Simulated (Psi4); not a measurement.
# C5H6 (SMILES C1=CCC=C1) at BLYP/6-31G(d) (spherical functions)

Aim: the vertical singlet–triplet gap of C5H6 at BLYP/6-31G* (spherical functions), from 2 runs. 

Program for the calculation: Psi4 1.11.

**Measured values to compare with.**

NIST CCCBDB quotes, for the gas: dipole moment 0.42 D.

The runs below are set against these values where they give the same quantity.

## Step 1: The molecule

C5H6 has 11 atoms, charge 0, and is taken as a singlet. As SMILES, `C1=CCC=C1`. The coordinates come from a PBE0-D4/def2-TZVP relaxation.

Bond lengths: C1–C2 1.342 Å, C2–C3 1.493 Å, C3–C4 1.493 Å, C1–C5 1.460 Å, C4–C5 1.342 Å, C1–H6 1.082 Å, C2–H7 1.081 Å, C3–H8 1.098 Å, C3–H9 1.098 Å, C4–H10 1.081 Å, C5–H11 1.082 Å. Some angles: C1–C2–C3 109.1°, C2–C1–C5 109.2°, C2–C3–C4 103.4°, C3–C4–C5 109.1°, C1–C5–C4 109.2°, C1–C2–H7 126.8°, C3–C2–H7 124.1°, C2–C1–H6 126.1°, C5–C1–H6 124.7°, C2–C3–H8 112.0°.

## Step 2: The energy at BLYP/6-31G(d) (spherical functions)

File calc.in:

```
memory 1600 mb

molecule {
  C
  C 1 1.342102
  C 2 1.492525 1 109.07133
  C 3 1.492526 2 103.42467 1 0.03115
  C 4 1.342102 3 109.07015 2 -0.01613
  H 1 1.082399 2 126.12314 3 179.96543
  H 2 1.08126 1 126.81231 6 -0.01179
  H 3 1.097976 2 111.96016 7 59.28818
  H 3 1.098072 8 105.79836 2 122.18419
  H 4 1.081241 5 126.81204 1 179.97972
  H 5 1.082452 4 126.12143 10 0.0085
  symmetry c1
}

set {
  puream true
  e_convergence 1e-09
  d_convergence 1e-08
  scf_type pk
  dft_radial_points 99
  dft_spherical_points 590
}

result, w = energy('blyp/6-31G*', return_wfn=True)
oeprop(w, 'DIPOLE', 'WIBERG_LOWDIN_INDICES', 'MAYER_INDICES')
print_variables()
```

Launch:

```bash
$ psi4 -n 1 calc.in calc.out
```

calc.out:

```text
[...]
  Running in c1 symmetry.
[...]
  Nuclear repulsion =  157.413910883216829
[...]
  Multiplicity = 1
[...]
  Nalpha       = 18
  Nbeta        = 18
[...]
    Number of basis functions: 82
[...]
   @RKS iter   1:  -193.50153635581029    1.29958e-01   1.10477e-02 DIIS/ADIIS
[...]
   @RKS iter  12:  -193.98984806800200   -4.91696e-12   2.64564e-09 DIIS
[...]
    Orbital Energies [Eh]
    ---------------------
    Doubly Occupied:
       1A     -9.913920     2A     -9.903505     3A     -9.903418
       4A     -9.902004     5A     -9.901996     6A     -0.762645
       7A     -0.620820     8A     -0.618198     9A     -0.479740
      10A     -0.460294    11A     -0.448604    12A     -0.378137
      13A     -0.336906    14A     -0.314880    15A     -0.302874
      16A     -0.302627    17A     -0.250686    18A     -0.173323
[...]
  @RKS Final Energy:  -193.98984806800200
   => Energetics <=
    Nuclear Repulsion Energy =            157.4139108832168290
    One-Electron Energy =                -571.7771502812181552
    Two-Electron Energy =                 249.6813049175896708
    DFT Exchange-Correlation Energy =     -29.3079135875903596
    Empirical Dispersion Energy =           0.0000000000000000
    VV10 Nonlocal Energy =                  0.0000000000000000
    Total Energy =                       -193.9898480680020043
[...]
 Multipole Moments:
 ------------------------------------------------------------------------------------
     Multipole            Electronic (a.u.)      Nuclear  (a.u.)        Total (a.u.)
 ------------------------------------------------------------------------------------
 L = 1.  Multiply by 2.5417464519 to convert [e a0] to [Debye]
 Dipole X            :          0.0003829           -0.0006390           -0.0002561
 Dipole Y            :          0.3427600           -0.4048860           -0.0621260
 Dipole Z            :         -0.9833601            1.1616506            0.1782906
 Magnitude           :                                                    0.1888047
[...]
```

It took 20 s on 1 thread of Intel Xeon Platinum 8488C (Sapphire Rapids), shared host; peak memory 1 GiB.

## Step 3: The triplet: energy and forces at UBLYP/6-31G(d) (spherical functions)

File run.py:

```python
import psi4

psi4.set_memory(1600000000)
psi4.set_num_threads(1)
psi4.core.set_output_file('output.dat', False)

mol = psi4.geometry("""
0 3
C
C 1 1.342102
C 2 1.492525 1 109.07133
C 3 1.492526 2 103.42467 1 0.03115
C 4 1.342102 3 109.07015 2 -0.01613
H 1 1.082399 2 126.12314 3 179.96543
H 2 1.08126 1 126.81231 6 -0.01179
H 3 1.097976 2 111.96016 7 59.28818
H 3 1.098072 8 105.79836 2 122.18419
H 4 1.081241 5 126.81204 1 179.97972
H 5 1.082452 4 126.12143 10 0.0085
symmetry c1
no_reorient
no_com
""")

psi4.set_options({
    'basis': '6-31G*',
    'reference': 'uks',
    'puream': True,
    'e_convergence': 1e-09,
    'd_convergence': 1e-08,
    'scf_type': 'pk',
    'dft_radial_points': 99,
    'dft_spherical_points': 590,
    'maxiter': 200,
})

result, w = psi4.gradient("blyp", molecule=mol, return_wfn=True)
psi4.oeprop(w, "MULLIKEN_CHARGES", "MAYER_INDICES", "LOWDIN_CHARGES", title="BLYP")
print('gradient / Eh bohr^-1')
print(result.np.round(6))
print(f'energy = {w.energy():.10f} Eh')
```

Launch:

```bash
$ python run.py
```

output.dat:

```text
[...]
  Running in c1 symmetry.
[...]
  Nuclear repulsion =  157.413910883216829
[...]
  Multiplicity = 3
[...]
  Nalpha       = 19
  Nbeta        = 17
[...]
    Number of basis functions: 82
[...]
   @UKS iter   1:  -193.40415311050737    2.27341e-01   1.07773e-02 DIIS/ADIIS
[...]
   @UKS iter  13:  -193.87098870584620   -1.62004e-12   6.20784e-09 DIIS
[...]
   @S^2 Observed:                2.004318796E+00
[...]
  @UKS Final Energy:  -193.87098870584620
   => Energetics <=
    Nuclear Repulsion Energy =            157.4139108832168290
    One-Electron Energy =                -571.4866108010864991
    Two-Electron Energy =                 249.5515554089720354
    DFT Exchange-Correlation Energy =     -29.3498441969485668
    Empirical Dispersion Energy =           0.0000000000000000
    VV10 Nonlocal Energy =                  0.0000000000000000
    Total Energy =                       -193.8709887058462016
[...]
 Multipole Moments:
 ------------------------------------------------------------------------------------
     Multipole            Electronic (a.u.)      Nuclear  (a.u.)        Total (a.u.)
 ------------------------------------------------------------------------------------
 L = 1.  Multiply by 2.5417464519 to convert [e a0] to [Debye]
 Dipole X            :          0.0004330           -0.0006390           -0.0002060
 Dipole Y            :          0.4062192           -0.4048860            0.0013331
 Dipole Z            :         -1.1654654            1.1616506           -0.0038147
 Magnitude           :                                                    0.0040462
[...]
  -Total Gradient:
     Atom            X                  Y                   Z
    ------   -----------------  -----------------  -----------------
       1       -0.000045304340     0.043236505642     0.125187383014
       2        0.000043179710    -0.003008687764    -0.086860062633
       3       -0.000112385432     0.009338274486    -0.026801719051
       4        0.000018946859     0.056332361163    -0.066172269344
       5        0.000049436815    -0.111673445914     0.071229457070
       6       -0.000005869642    -0.003971760081     0.005638722530
       7       -0.000002250989    -0.004818163582    -0.004656375005
       8        0.007766893937     0.004147439481    -0.011877764055
       9       -0.007702448794     0.004140074077    -0.011886010579
      10       -0.000004410320     0.006681336912    -0.000653134284
      11       -0.000005786210    -0.000404092819     0.006851553289
[...]
```

Standard output:

```text
gradient / Eh bohr^-1
[[-4.50000e-05  4.32370e-02  1.25187e-01]
 [ 4.30000e-05 -3.00900e-03 -8.68600e-02]
 [-1.12000e-04  9.33800e-03 -2.68020e-02]
 [ 1.90000e-05  5.63320e-02 -6.61720e-02]
 [ 4.90000e-05 -1.11673e-01  7.12290e-02]
 [-6.00000e-06 -3.97200e-03  5.63900e-03]
 [-2.00000e-06 -4.81800e-03 -4.65600e-03]
 [ 7.76700e-03  4.14700e-03 -1.18780e-02]
 [-7.70200e-03  4.14000e-03 -1.18860e-02]
 [-4.00000e-06  6.68100e-03 -6.53000e-04]
 [-6.00000e-06 -4.04000e-04  6.85200e-03]]
energy = -193.8709887058 Eh
```

Wall time 38 s (1 thread of Intel Xeon Platinum 8488C (Sapphire Rapids), shared host); peak memory 1 GiB.

## Step 4: What came out

Level: BLYP/6-31G* (spherical functions).

```
                                        quantity          value
                           singlet: total energy  -193.98985 Eh
                          singlet: dipole moment         0.48 D
                            singlet: HOMO energy       -4.72 eV
                            singlet: LUMO energy       -0.81 eV
                          singlet: HOMO–LUMO gap        3.91 eV
                           triplet: total energy  -193.87099 Eh
                          triplet: dipole moment         0.01 D
     triplet: HOMO energy (highest over α and β)       -1.59 eV
                                   triplet: ⟨S²⟩          2.004
               triplet: largest force on an atom     6.811 eV/Å
vertical energy of the triplet above the singlet       3.234 eV
```

**Reading.** At this shape the triplet lies 3.23 eV (75 kcal/mol) above the singlet. At BLYP/6-31G*: Experiment gives 0.42 D for the dipole moment (NIST CCCBDB), so the computed value is 0.06 D (14 %) too high. Mulliken charges (triplet) run from -0.28 on C3 to +0.12 on H8; they depend strongly on the basis.
